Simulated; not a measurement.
With PBE in a plane-wave PAW code, V in the bcc (W type) structure (Im-3m) relaxes to a = 2.997 Å.

Electronic character: metallic (no gap). The magnetic state found is non-magnetic (starting moments vanished).

The bulk modulus is 182 GPa.

Measured, for comparison: a (Å) 3.021 [static lattice; 0 K; as given in Daniel Mejia-Rodriguez, S. B. Trickey, Physical review. B. (2018), arXiv:1807.09216] against 2.997; B₀ (GPa) 161 [static lattice; 0 K; as given in H. Levämäki, M. P. J. Punkkinen, K. Kokko et al., Physical Review B (2014), arXiv:1402.3671] against 182. The calculation is for a static lattice.

The cell was relaxed with PBE under the symmetry of its start. The workflow began spin-polarised and lost its moments. The volume moved by 27 % from the start of the relaxation.

Potentials: the earlier of the program's two PAW sets.
